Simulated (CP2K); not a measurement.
**PM6 run of PN (phosphorus nitride)**

What is the vertical singlet–triplet gap of PN (phosphorus nitride) at PM6? 

Program for the calculation: CP2K 2026.2.

10 further runs of the same task are left out: 6 that didn't finish, 4 set aside as unsound or not needed.

**Experimental background.**

NIST CCCBDB quotes, for the gas: dipole moment 2.75 D.

The runs below are set against these values where they give the same quantity.

**1. Starting point**

The species is PN (2 atoms), meant as a singlet with charge 0. SMILES: `N#P`. The bond length is the measured one.

Bond lengths: N1–P2 1.491 Å.

**2. The energy at PM6**

File molecule.inp:

```
&GLOBAL
    PROJECT_NAME molecule
    RUN_TYPE ENERGY
    PRINT_LEVEL MEDIUM
&END GLOBAL

&FORCE_EVAL
    METHOD Quickstep
    &DFT
        &QS
            METHOD PM6
            EPS_DEFAULT 1.0E-10
            &SE
                &COULOMB
                    CUTOFF [angstrom] 50
                    RC_RANGE [angstrom] 0
                &END COULOMB
                &EXCHANGE
                    CUTOFF [angstrom] 50
                    RC_RANGE [angstrom] 0
                &END EXCHANGE
            &END SE
        &END QS
        &POISSON
            PERIODIC NONE
            POISSON_SOLVER ANALYTIC
        &END POISSON
        &SCF
            SCF_GUESS ATOMIC
            EPS_SCF 1.0E-06
            MAX_SCF 50
            &OT
                MINIMIZER DIIS
                PRECONDITIONER FULL_ALL
            &END OT
            &OUTER_SCF
                EPS_SCF 1.0E-06
                MAX_SCF 5
            &END OUTER_SCF
        &END SCF
        &PRINT
            &MOMENTS
                PERIODIC F
                REFERENCE COM
                MAX_MOMENT 1
            &END MOMENTS
            &MO_CUBES
                NLUMO 5
                NHOMO -1
                WRITE_CUBE F
            &END MO_CUBES
            &HIRSHFELD OFF
            &END HIRSHFELD
        &END PRINT
    &END DFT
    &SUBSYS
        &CELL
            ABC 8 8 9.5
            PERIODIC NONE
        &END CELL
        &COORD
            N      0.000000     0.000000     0.000000
            P      0.000000     0.000000     1.490866
        &END COORD
        &TOPOLOGY
            &CENTER_COORDINATES
            &END CENTER_COORDINATES
        &END TOPOLOGY
    &END SUBSYS
&END FORCE_EVAL
```

Run with:

```bash
OMP_NUM_THREADS=1 cp2k.psmp molecule.inp > molecule.out
```

What it wrote:

```text
CP2K| version string:                                       CP2K version 2026.2
[...]
 GLOBAL| Method name                                                        CP2K
[...]
 GLOBAL| Run type                                                         ENERGY
[...]
                             - Atoms:                                          2
[...]
                             - Spherical basis functions:                     13
[...]
 Number of electrons:                                                         10
[...]
     1 OT DIIS     0.15E+00    0.0     0.41412699       -10.6398029593 -1.06E+01
[...]
    17 OT DIIS     0.15E+00    0.0     0.00000078       -11.7729147328 -1.64E-11
  *** SCF run converged in    17 steps ***
  Core-core repulsion energy [eV]:                            189.53316079594140
  Core Hamiltonian energy [eV]:                              -514.72461416529848
  Two-electron integral energy [eV]:                            9.66830293064742
  Electronic energy [eV]:                                    -509.89046269997476
  Total energy [eV]:                                         -320.35730190403336
  Atomic reference energy [eV]:                               322.79654598854700
  Heat of formation [kcal/mol]:                                56.25030934130483
[...]
 SE_DIPOLE| Moment [Debye]          0.00000111       0.00000124      -2.66786568
 SE_DIPOLE| Derivative [a.u.]       0.00000000       0.00000000       0.00000000
 *** WARNING in qs_scf_post_se.F:140 :: Printing of MO cube files not ***
 *** implemented for Semi-Empirical method.                           ***
 ENERGY| Total FORCE_EVAL ( QS ) energy [hartree]            -11.772914732774483
[...]
```

Run time: 1.1 s. Hardware: 1 thread of Intel Xeon Platinum 8488C (Sapphire Rapids), shared host; peak memory 0.19 GiB.

**3. The triplet**

File run.inp:

```
&GLOBAL
  PROJECT run
  RUN_TYPE ENERGY
  PRINT_LEVEL MEDIUM
&END GLOBAL
&FORCE_EVAL
  METHOD QS
  &DFT
    MULTIPLICITY 3
    UKS T
    &QS
      METHOD PM6
      EPS_DEFAULT 1.0E-10
      &SE
        &COULOMB
          CUTOFF [angstrom] 50
          RC_RANGE [angstrom] 0
        &END COULOMB
        &EXCHANGE
          CUTOFF [angstrom] 50
          RC_RANGE [angstrom] 0
        &END EXCHANGE
      &END SE
    &END QS
    &POISSON
      PERIODIC NONE
      POISSON_SOLVER ANALYTIC
    &END POISSON
    &SCF
      SCF_GUESS ATOMIC
      EPS_SCF 1.0E-06
      MAX_SCF 50
      &OT
        MINIMIZER DIIS
        PRECONDITIONER FULL_ALL
      &END OT
      &OUTER_SCF
        EPS_SCF 1.0E-06
        MAX_SCF 5
      &END OUTER_SCF
    &END SCF
    &PRINT
      &MOMENTS
        PERIODIC F
        REFERENCE COM
        MAX_MOMENT 1
      &END MOMENTS
      &MO_CUBES
        NLUMO 5
        NHOMO -1
        WRITE_CUBE F
      &END MO_CUBES
      &HIRSHFELD OFF
      &END HIRSHFELD
    &END PRINT
  &END DFT
  &SUBSYS
    &CELL
      ABC 8 8 9.5
      PERIODIC NONE
    &END CELL
    &COORD
      N      0.000000     0.000000     0.000000
      P      0.000000     0.000000     1.490866
    &END COORD
    &TOPOLOGY
      &CENTER_COORDINATES
      &END CENTER_COORDINATES
    &END TOPOLOGY
  &END SUBSYS
&END FORCE_EVAL
```

Run with:

```bash
OMP_NUM_THREADS=1 cp2k.psmp -i run.inp > run.out 2>&1
```

What it wrote:

```text
CP2K| version string:                                       CP2K version 2026.2
[...]
 GLOBAL| Method name                                                        CP2K
[...]
 GLOBAL| Run type                                                         ENERGY
[...]
                             - Atoms:                                          2
[...]
                             - Spherical basis functions:                     13
[...]
 Number of electrons:                                                          6
[...]
     1 OT DIIS     0.15E+00    0.0     0.20747074       -10.5263276771 -1.05E+01
[...]
    41 OT DIIS     0.15E+00    0.0     0.00000100       -11.6507409041 -1.70E-10
  *** SCF run converged in    41 steps ***
  Core-core repulsion energy [eV]:                            189.53316079594140
  Core Hamiltonian energy [eV]:                              -509.13124540127558
  Two-electron integral energy [eV]:                            5.13060329870587
  Electronic energy [eV]:                                    -506.56594375192265
  Total energy [eV]:                                         -317.03278295598125
  Atomic reference energy [eV]:                               322.79654598854700
  Heat of formation [kcal/mol]:                               132.91554363508681
[...]
 SE_DIPOLE| Moment [Debye]         -0.00001930       0.00009477      -1.48199761
 SE_DIPOLE| Derivative [a.u.]       0.00000000       0.00000000       0.00000000
 *** WARNING in qs_scf_post_se.F:140 :: Printing of MO cube files not ***
 *** implemented for Semi-Empirical method.                           ***
 ENERGY| Total FORCE_EVAL ( QS ) energy [hartree]            -11.650740904145364
[...]
```

Run time: 1.5 s. Hardware: 1 thread of Intel Xeon Platinum 8488C (Sapphire Rapids), shared host; peak memory 0.19 GiB.

**4. Summary of results**

At PM6:

| quantity | value |
| --- | --- |
| singlet: total energy | -11.77291 Eh |
| singlet: dipole moment | 2.67 D |
| singlet: heat of formation | 56.3 kcal/mol |
| triplet: total energy | -11.65074 Eh |
| triplet: dipole moment | 1.48 D |
| triplet: heat of formation | 132.9 kcal/mol |
| vertical energy of the triplet above the singlet | 3.325 eV |

**Reading.** At this shape the triplet lies 3.32 eV (321 kJ/mol) above the singlet. The measured dipole moment is 2.75 D (NIST CCCBDB); the computed value is 0.08 D (3.0 %) too low.
